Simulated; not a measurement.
# C4H9+: a spread of methods and bases

Aim: run C4H9+ under a spread of inputs, and see what each costs and gives.

Program: an electronic-structure code, Gaussian basis. Level of theory: the settings change from run to run. These are calculated values, not measurements.

### Step 1. The relaxed structure

The geometry comes from an earlier relaxation with PBE0-D4 in a triple-zeta def2 set; it is a stationary point, not always the lowest conformer.

SMILES `C[C+](C)C`, 13 atoms, charge 1, spin multiplicity 1.

Atoms are counted from 1 here; the program's logs count them from 0.

Bond lengths: C1–C2 1.450 Å, C1–H5 1.089 Å, C1–H6 1.093 Å, C1–H7 1.109 Å, C2–C3 1.451 Å, C2–C4 1.453 Å, C3–H8 1.108 Å, C3–H9 1.088 Å, C3–H10 1.093 Å, C4–H11 1.087 Å, C4–H12 1.105 Å, C4–H13 1.096 Å. Angles: C2–C1–H5 114.5°, C2–C1–H6 112.6°, C2–C1–H7 103.6°, H5–C1–H6 113.0°, H5–C1–H7 107.5°, H6–C1–H7 104.5°, C1–C2–C3 119.9°, C1–C2–C4 119.7°, C3–C2–C4 120.3°, C2–C3–H8 104.5°, C2–C3–H9 114.3°, C2–C3–H10 112.1°, H8–C3–H9 107.8°, H8–C3–H10 104.3°, H9–C3–H10 112.8°, C2–C4–H11 114.7°, C2–C4–H12 105.5°, C2–C4–H13 111.0° and more.

### Step 2. revPBE0/def2-mTZVPP

Set apart from the defaults: D3(BJ) with three-body dispersion.

in.yaml

```yaml
crystal:
  periodic: [false, false, false]
  atoms:
    - {symbol: C, position_ang: [-0.620532, 1.253011, -0.371032]}
    - {symbol: C, position_ang: [0.017508, 0.002712, -0.005653]}
    - {symbol: C, position_ang: [0.912228, -0.047469, 1.135803]}
    - {symbol: C, position_ang: [-0.260903, -1.198795, -0.773353]}
    - {symbol: H, position_ang: [-1.475703, 1.145956, -1.036221]}
    - {symbol: H, position_ang: [-0.828878, 1.887061, 0.494362]}
    - {symbol: H, position_ang: [0.169896, 1.795482, -0.928157]}
    - {symbol: H, position_ang: [0.333451, -0.574137, 1.919914]}
    - {symbol: H, position_ang: [1.194115, 0.927741, 1.528081]}
    - {symbol: H, position_ang: [1.773835, -0.696098, 0.955532]}
    - {symbol: H, position_ang: [0.404940, -2.033576, -0.568675]}
    - {symbol: H, position_ang: [-1.294216, -1.486812, -0.506519]}
    - {symbol: H, position_ang: [-0.325751, -0.975056, -1.844102]}
basis:
  gaussian: {orbitals: def2-mTZVPP}
total_charge: 1
hamiltonian: {xc: {name: revPBE0}, dispersion: d3bjatm}
output: {forces: true}
```

Command:

```bash
$ dft run in.yaml --threads 2 --pin off --events-out ev --progress --plain --max-ram 32768MiB --backend cpu
```

The log of the run:

```text
Functional definition: revPBE0
  name "revPBE0"
  cite "Zhang & Yang, Phys. Rev. Lett. 80, 890 (1998) doi:10.1103/PhysRevLett.80.890"
  cite "Adamo & Barone, J. Chem. Phys. 110, 6158 (1999) doi:10.1063/1.478522"
  cite "Perdew, Burke & Ernzerhof, Phys. Rev. Lett. 77, 3865 (1996) doi:10.1103/PhysRevLett.77.3865"
  parameter a = 0.25
  parameter kappa = 1.245
  parameter beta = 0.06672455060314922
  exchange = (1 - a)*pbe_x(kappa = kappa, mu = beta*pi^2/3) + a*exact_x
  correlation = pbe_c(beta = beta)
1136 factors; integrals over basis functions are off by at most 1.2e-3 eV
mean field evaluation 1: about -4274.3140 eV, gradient 7.3e1 eV
mean field evaluation 2: about -4273.6452 eV, gradient 7.2e1 eV
mean field evaluation 4: about -4286.6634 eV, gradient 3.7e0 eV
mean field evaluation 8: about -4286.6884 eV, gradient 2.4e-2 eV
mean field -4286.68839321 eV, -157.5328928285 hartree, gradient 3.4e-5 eV, S^2 0.000000; 0 other end points of the search recorded, 0 dependent functions left out
the calculation of the forces begins
reference -4286.68842343 eV, -157.5328939392 hartree; 16, 16 occupied and 105, 105 virtual orbitals, 1136 factors
Total energy: -4287.20412047 eV, -157.5518454561 hartree
Atom 0 at    -0.620532     1.253011    -0.371032 Å, force    -0.028257     0.125511    -0.041154 eV/Å
Atom 1 at     0.017508     0.002712    -0.005653 Å, force     0.017294     0.006436    -0.009218 eV/Å
Atom 2 at     0.912228    -0.047469     1.135803 Å, force     0.059970    -0.032990     0.121163 eV/Å
Atom 3 at    -0.260903    -1.198795    -0.773353 Å, force    -0.056630    -0.103460    -0.067609 eV/Å
Atom 4 at    -1.475703     1.145956    -1.036221 Å, force    -0.032948     0.001341    -0.013791 eV/Å
Atom 5 at    -0.828878     1.887061     0.494362 Å, force    -0.021609     0.015982     0.022462 eV/Å
Atom 6 at     0.169896     1.795482    -0.928157 Å, force     0.006470     0.008102    -0.010683 eV/Å
Atom 7 at     0.333451    -0.574137     1.919914 Å, force    -0.007413    -0.002540     0.013642 eV/Å
Atom 8 at     1.194115     0.927741     1.528081 Å, force     0.019056     0.027610     0.010557 eV/Å
Atom 9 at     1.773835    -0.696098     0.955532 Å, force     0.030692    -0.003683    -0.004468 eV/Å
Atom 10 at     0.404940    -2.033576    -0.568675 Å, force     0.019530    -0.028327     0.001069 eV/Å
Atom 11 at    -1.294216    -1.486812    -0.506519 Å, force    -0.016170    -0.014396     0.007954 eV/Å
Atom 12 at    -0.325751    -0.975056    -1.844102 Å, force     0.010015     0.000415    -0.029922 eV/Å
Dipole moment:    -0.025587    -0.002610     0.007250 e Å
```

It took 3.7 s on 2 threads, shared host.

Largest force 0.139 eV/Å.

### Step 3. wB97M-V/def2-TZVP

Options: unrestricted orbitals.

Edit in.yaml of step 2 so:

```diff
@@ -17,5 +17,6 @@
 basis:
-  gaussian: {orbitals: def2-mTZVPP}
+  gaussian: {orbitals: def2-TZVP}
 total_charge: 1
-hamiltonian: {xc: {name: revPBE0}, dispersion: d3bjatm}
+magnetization: {spin_polarized: true, initial_magnetization: 0}
+hamiltonian: {xc: {name: wB97M-V}}
 output: {forces: true}
```

Launched as before.

The log of the run:

```text
Functional definition: wB97M-V
  name "wB97M-V"
  cite "Mardirossian & Head-Gordon, J. Chem. Phys. 144, 214110 (2016) doi:10.1063/1.4952647"
  cite "Becke, J. Chem. Phys. 107, 8554 (1997) doi:10.1063/1.475007"
  cite "Vydrov & Van Voorhis, J. Chem. Phys. 133, 244103 (2010) doi:10.1063/1.3521275"
  # Of w^i u^j: cxij and so on, Table III.
  parameter omega = 0.3/bohr
  parameter cx = 0.15
  parameter cx01 = 1.007
  parameter cx10 = 0.259
  parameter css00 = 0.443
  parameter css04 = -1.437
  parameter css10 = -4.535
  parameter css20 = -3.390
  parameter css43 = 4.278
  parameter cos00 = 1.000
  parameter cos10 = 1.358
  parameter cos20 = 2.924
  parameter cos21 = -8.812
  parameter cos60 = -1.390
  parameter cos61 = 9.142
  parameter b = 6.0
  parameter c = 0.01
  gx(w, u) = 1 - cx + cx01*u + cx10*w
  gss(w, u) = css00 + css04*u^4 + css10*w + css20*w^2 + css43*w^4*u^3
  gos(w, u) = cos00 + cos10*w + (cos20 + cos21*u)*w^2 + (cos60 + cos61*u)*w^6
  exchange = spin_sum(e_x_unif_sr(omega)*gx(b97_w, b97_u_x)) + cx*exact_x_sr(omega) + exact_x_lr(omega)
  correlation = spin_sum(e_c_pw_mod_same_spin*gss(b97_w, b97_u_same))
      + integral(e_c_pw_mod_opposite_spin*gos(b97_w_opposite, b97_u_opposite)) + vv10(b, c)
1116 factors; their error is unknown
345 factors; integrals over basis functions are off by at most 9.2e-6 eV
mean field evaluation 1: about -4277.3492 eV, gradient 4.4e1 eV
mean field evaluation 2: about -4282.2117 eV, gradient 2.8e1 eV
mean field evaluation 4: about -4285.8322 eV, gradient 1.2e0 eV
mean field evaluation 8: about -4285.8200 eV, gradient 4.4e-3 eV
mean field -4285.81994979 eV, -157.5009781216 hartree, gradient 7.9e-5 eV, S^2 0.000000; 0 other end points of the search recorded, 0 dependent functions left out
the calculation of the forces begins
reference -4285.81999648 eV, -157.5009798376 hartree; 16, 16 occupied and 162, 162 virtual orbitals, 1116 factors
Total energy: -4285.81999648 eV, -157.5009798376 hartree
Atom 0 at    -0.620532     1.253011    -0.371032 Å, force    -0.070820     0.222724    -0.065324 eV/Å
Atom 1 at     0.017508     0.002712    -0.005653 Å, force     0.001458     0.004409    -0.002701 eV/Å
Atom 2 at     0.912228    -0.047469     1.135803 Å, force     0.131560    -0.043367     0.207759 eV/Å
Atom 3 at    -0.260903    -1.198795    -0.773353 Å, force    -0.081906    -0.189456    -0.134956 eV/Å
Atom 4 at    -1.475703     1.145956    -1.036221 Å, force     0.045974    -0.010143     0.047093 eV/Å
Atom 5 at    -0.828878     1.887061     0.494362 Å, force     0.005165    -0.058073    -0.042926 eV/Å
Atom 6 at     0.169896     1.795482    -0.928157 Å, force    -0.035995    -0.057033     0.033652 eV/Å
Atom 7 at     0.333451    -0.574137     1.919914 Å, force     0.013788     0.038246    -0.064837 eV/Å
Atom 8 at     1.194115     0.927741     1.528081 Å, force    -0.016274    -0.050924    -0.039719 eV/Å
Atom 9 at     1.773835    -0.696098     0.955532 Å, force    -0.054392     0.052683    -0.009327 eV/Å
Atom 10 at     0.404940    -2.033576    -0.568675 Å, force    -0.029189     0.057634    -0.006101 eV/Å
Atom 11 at    -1.294216    -1.486812    -0.506519 Å, force     0.067337     0.031673     0.007460 eV/Å
Atom 12 at    -0.325751    -0.975056    -1.844102 Å, force     0.023294     0.001629     0.069928 eV/Å
Dipole moment:    -0.023167    -0.001607     0.007033 e Å
```

Run time: 19 s. Hardware: 2 threads, shared host; peak memory 0.68 GiB.

Largest force 0.250 eV/Å, ⟨S²⟩ 0.000.

### Step 4. r2SCAN50/6-31G

Edit in.yaml of step 3 so:

```diff
@@ -17,6 +17,4 @@
 basis:
-  gaussian: {orbitals: def2-TZVP}
+  gaussian: {orbitals: 6-31G}
 total_charge: 1
-magnetization: {spin_polarized: true, initial_magnetization: 0}
-hamiltonian: {xc: {name: wB97M-V}}
-output: {forces: true}
+hamiltonian: {xc: {name: r2SCAN50}}
```

Launched as before.

The log of the run:

```text
Functional definition: r2SCAN50
  name "r2SCAN50"
  cite "Bursch, Neugebauer, Ehlert & Grimme, J. Chem. Phys. 156, 134105 (2022) doi:10.1063/5.0086040"
  cite "Furness, Kaplan, Ning, Perdew & Sun, J. Phys. Chem. Lett. 11, 8208 (2020) doi:10.1021/acs.jpclett.0c02405"
  cite "Furness, Kaplan, Ning, Perdew & Sun, J. Phys. Chem. Lett. 11, 9248 (2020) doi:10.1021/acs.jpclett.0c03077"
  parent r2scan
  parameter a = 0.5
  parameter k0 = 0.174
  parameter k1 = 0.065
  parameter a1 = 4.9479
  exchange = (1 - a)*r2scan_x(k0 = k0, k1 = k1, a1 = a1) + a*exact_x
  correlation = r2scan_c
796 factors; integrals over basis functions are off by at most 1.9e-4 eV
mean field evaluation 1: about -4276.7651 eV, gradient 4.8e1 eV
mean field evaluation 2: about -4279.9724 eV, gradient 3.1e1 eV
mean field evaluation 4: about -4282.4222 eV, gradient 8.7e-1 eV
mean field evaluation 8: about -4282.4120 eV, gradient 2.0e-3 eV
mean field -4282.41199200 eV, -157.3757379830 hartree, gradient 1.3e-5 eV, S^2 0.000000; 0 other end points of the search recorded, 0 dependent functions left out
reference -4282.41199574 eV, -157.3757381205 hartree; 16, 16 occupied and 38, 38 virtual orbitals, 796 factors
Total energy: -4282.41199574 eV, -157.3757381205 hartree
```

It took 2 s on 2 threads, shared host.

### Step 5. PBE-QIDH/def2-TZVPD

Edit in.yaml of step 4 so:

```diff
@@ -17,4 +17,5 @@
 basis:
-  gaussian: {orbitals: 6-31G}
+  gaussian: {orbitals: def2-TZVPD}
 total_charge: 1
-hamiltonian: {xc: {name: r2SCAN50}}
+hamiltonian: {xc: {name: PBE-QIDH}}
+output: {forces: true}
```

Same command.

The log of the run:

```text
Functional definition: PBE-QIDH
  name "PBE-QIDH"
  cite "Brémond, Sancho-García, Pérez-Jiménez & Adamo, J. Chem. Phys. 141, 031101 (2014) doi:10.1063/1.4890314"
  cite "Perdew, Burke & Ernzerhof, Phys. Rev. Lett. 77, 3865 (1996) doi:10.1103/PhysRevLett.77.3865"
  parameter a = 3^(-1/3)
  parameter c = 1/3
  exchange = (1 - a)*pbe_x + a*exact_x
  correlation = (1 - c)*pbe_c + c*(mp2_os + mp2_ss)
1619 factors; integrals over basis functions are off by at most 7.4e-4 eV
mean field evaluation 1: about -4268.6388 eV, gradient 5.5e1 eV
mean field evaluation 2: about -4268.6363 eV, gradient 5.5e1 eV
mean field evaluation 4: about -4275.6528 eV, gradient 3.0e0 eV
mean field evaluation 8: about -4275.6869 eV, gradient 1.6e-1 eV
mean field evaluation 16: about -4275.6871 eV, gradient 1.4e-5 eV
mean field -4275.68711986 eV, -157.1286034901 hartree, gradient 2.1e-6 eV, S^2 0.000000; 0 other end points of the search recorded, 0 dependent functions left out
4 core orbitals not correlated: weight in the atoms' cores, before any rotation towards them, 1.000 or more for the frozen orbitals, at most 0.000 for the correlated occupied ones
reference -4275.68713238 eV, -157.1286039500 hartree; 12, 12 occupied and 213, 213 virtual orbitals, 1619 factors
second order -19.77888943 eV of doubles, -0.00000000 eV of singles
the calculation of the forces begins
Total energy: -4282.28009552 eV, -157.3708908766 hartree
Atom 0 at    -0.620532     1.253011    -0.371032 Å, force    -0.028921     0.129876    -0.035941 eV/Å
Atom 1 at     0.017508     0.002712    -0.005653 Å, force     0.001507     0.009051    -0.001105 eV/Å
Atom 2 at     0.912228    -0.047469     1.135803 Å, force     0.069360    -0.040903     0.123778 eV/Å
Atom 3 at    -0.260903    -1.198795    -0.773353 Å, force    -0.068603    -0.103141    -0.081168 eV/Å
Atom 4 at    -1.475703     1.145956    -1.036221 Å, force     0.107770    -0.011060     0.098024 eV/Å
Atom 5 at    -0.828878     1.887061     0.494362 Å, force     0.020949    -0.112246    -0.097396 eV/Å
Atom 6 at     0.169896     1.795482    -0.928157 Å, force    -0.067053    -0.108456     0.067914 eV/Å
Atom 7 at     0.333451    -0.574137     1.919914 Å, force     0.030457     0.069403    -0.123797 eV/Å
Atom 8 at     1.194115     0.927741     1.528081 Å, force    -0.041947    -0.117736    -0.075223 eV/Å
Atom 9 at     1.773835    -0.696098     0.955532 Å, force    -0.117607     0.098881    -0.008922 eV/Å
Atom 10 at     0.404940    -2.033576    -0.568675 Å, force    -0.071060     0.124698    -0.017003 eV/Å
Atom 11 at    -1.294216    -1.486812    -0.506519 Å, force     0.130817     0.063112     0.004880 eV/Å
Atom 12 at    -0.325751    -0.975056    -1.844102 Å, force     0.034333    -0.001478     0.145959 eV/Å
Dipole moment:    -0.022572    -0.001311     0.007061 e Å
```

Run time: 30 s. Hardware: 2 threads, shared host; peak memory 0.84 GiB.

Largest force 0.154 eV/Å.

### Step 6. r2SCANh/cc-pVDZ

Edit in.yaml of step 5 so:

```diff
@@ -17,5 +17,5 @@
 basis:
-  gaussian: {orbitals: def2-TZVPD}
+  gaussian: {orbitals: cc-pVDZ}
 total_charge: 1
-hamiltonian: {xc: {name: PBE-QIDH}}
+hamiltonian: {xc: {name: r2SCANh}}
 output: {forces: true}
```

The command is unchanged.

The log of the run:

```text
Functional definition: r2SCANh
  name "r2SCANh"
  cite "Bursch, Neugebauer, Ehlert & Grimme, J. Chem. Phys. 156, 134105 (2022) doi:10.1063/5.0086040"
  cite "Furness, Kaplan, Ning, Perdew & Sun, J. Phys. Chem. Lett. 11, 8208 (2020) doi:10.1021/acs.jpclett.0c02405"
  cite "Furness, Kaplan, Ning, Perdew & Sun, J. Phys. Chem. Lett. 11, 9248 (2020) doi:10.1021/acs.jpclett.0c03077"
  parent r2scan
  parameter a = 0.1
  parameter k0 = 0.174
  parameter k1 = 0.065
  parameter a1 = 4.9479
  exchange = (1 - a)*r2scan_x(k0 = k0, k1 = k1, a1 = a1) + a*exact_x
  correlation = r2scan_c
910 factors; integrals over basis functions are off by at most 1.0e-3 eV
mean field evaluation 1: about -4272.0148 eV, gradient 7.1e1 eV
mean field evaluation 2: about -4271.1192 eV, gradient 7.1e1 eV
mean field evaluation 4: about -4284.3196 eV, gradient 3.0e0 eV
mean field evaluation 8: about -4284.3387 eV, gradient 2.4e-2 eV
mean field -4284.33871429 eV, -157.4465437210 hartree, gradient 2.7e-5 eV, S^2 0.000000; 0 other end points of the search recorded, 0 dependent functions left out
the calculation of the forces begins
reference -4284.33872271 eV, -157.4465440305 hartree; 16, 16 occupied and 85, 85 virtual orbitals, 910 factors
Total energy: -4284.33872271 eV, -157.4465440305 hartree
Atom 0 at    -0.620532     1.253011    -0.371032 Å, force    -0.015095    -0.023123     0.009075 eV/Å
Atom 1 at     0.017508     0.002712    -0.005653 Å, force     0.003888    -0.003559    -0.003001 eV/Å
Atom 2 at     0.912228    -0.047469     1.135803 Å, force     0.001932     0.015352    -0.024270 eV/Å
Atom 3 at    -0.260903    -1.198795    -0.773353 Å, force     0.021462     0.013874     0.016958 eV/Å
Atom 4 at    -1.475703     1.145956    -1.036221 Å, force    -0.177428    -0.016568    -0.153311 eV/Å
Atom 5 at    -0.828878     1.887061     0.494362 Å, force    -0.028461     0.138401     0.170424 eV/Å
Atom 6 at     0.169896     1.795482    -0.928157 Å, force     0.117262     0.083878    -0.077436 eV/Å
Atom 7 at     0.333451    -0.574137     1.919914 Å, force    -0.081777    -0.083663     0.118441 eV/Å
Atom 8 at     1.194115     0.927741     1.528081 Å, force     0.053100     0.207164     0.096107 eV/Å
Atom 9 at     1.773835    -0.696098     0.955532 Å, force     0.164097    -0.140445    -0.025907 eV/Å
Atom 10 at     0.404940    -2.033576    -0.568675 Å, force     0.140495    -0.187886     0.045174 eV/Å
Atom 11 at    -1.294216    -1.486812    -0.506519 Å, force    -0.171035    -0.044455     0.031023 eV/Å
Atom 12 at    -0.325751    -0.975056    -1.844102 Å, force    -0.028439     0.041031    -0.203278 eV/Å
Dipole moment:    -0.027833    -0.003422     0.008680 e Å
```

Wall time 4.5 s (2 threads, shared host).

Largest force 0.239 eV/Å.

### Step 7. SPW92/cc-pVTZ-DK

This run has density fitting with cc-pVTZ-jkfit.

Edit in.yaml of step 6 so:

```diff
@@ -17,5 +17,5 @@
 basis:
-  gaussian: {orbitals: cc-pVDZ}
+  gaussian: {orbitals: cc-pVTZ-DK, fitting: {mean_field: cc-pVTZ-jkfit}}
 total_charge: 1
-hamiltonian: {xc: {name: r2SCANh}}
+hamiltonian: {xc: {name: SPW92}}
 output: {forces: true}
```

Same command.

The log of the run:

```text
Functional definition: SPW92
  name "SPW92"
  cite "Dirac, Proc. Camb. Phil. Soc. 26, 376 (1930) doi:10.1017/S0305004100016108"
  cite "Slater, Phys. Rev. 81, 385 (1951) doi:10.1103/PhysRev.81.385"
  cite "Perdew & Wang, Phys. Rev. B 45, 13244 (1992) doi:10.1103/PhysRevB.45.13244"
  exchange = slater_x
  correlation = pw_c
586 factors; integrals over basis functions are off by at most 7.0e-1 eV
mean field evaluation 1: about -4225.7074 eV, gradient 1.0e2 eV
mean field evaluation 2: about -4204.7144 eV, gradient 1.3e2 eV
mean field evaluation 4: about -4248.4328 eV, gradient 1.4e1 eV
mean field evaluation 8: about -4248.8919 eV, gradient 5.6e-2 eV
mean field -4248.89188215 eV, -156.1438966665 hartree, gradient 7.7e-5 eV, S^2 0.000000; 0 other end points of the search recorded, 0 dependent functions left out
the calculation of the forces begins
reference -4248.89191819 eV, -156.1438979911 hartree; 16, 16 occupied and 230, 230 virtual orbitals, 586 factors
Total energy: -4248.89191819 eV, -156.1438979911 hartree
Relativity: scalar
Atom 0 at    -0.620532     1.253011    -0.371032 Å, force     0.239746    -0.738944     0.216280 eV/Å
Atom 1 at     0.017508     0.002712    -0.005653 Å, force    -0.007559    -0.005954     0.004295 eV/Å
Atom 2 at     0.912228    -0.047469     1.135803 Å, force    -0.433259     0.127750    -0.678885 eV/Å
Atom 3 at    -0.260903    -1.198795    -0.773353 Å, force     0.276337     0.628123     0.448540 eV/Å
Atom 4 at    -1.475703     1.145956    -1.036221 Å, force    -0.238756    -0.026689    -0.236657 eV/Å
Atom 5 at    -0.828878     1.887061     0.494362 Å, force    -0.009455     0.231272     0.253861 eV/Å
Atom 6 at     0.169896     1.795482    -0.928157 Å, force     0.192468     0.199941    -0.138202 eV/Å
Atom 7 at     0.333451    -0.574137     1.919914 Å, force    -0.107455    -0.166818     0.240448 eV/Å
Atom 8 at     1.194115     0.927741     1.528081 Å, force     0.058044     0.298066     0.145233 eV/Å
Atom 9 at     1.773835    -0.696098     0.955532 Å, force     0.234268    -0.247290    -0.019459 eV/Å
Atom 10 at     0.404940    -2.033576    -0.568675 Å, force     0.190683    -0.263516     0.076024 eV/Å
Atom 11 at    -1.294216    -1.486812    -0.506519 Å, force    -0.306580    -0.094185     0.010911 eV/Å
Atom 12 at    -0.325751    -0.975056    -1.844102 Å, force    -0.088485     0.058245    -0.322389 eV/Å
Dipole moment:    -0.027336    -0.002876     0.008642 e Å
```

It took 3.2 s on 2 threads, shared host.

Largest force 0.820 eV/Å.

(Continued in part 2 of 2.)
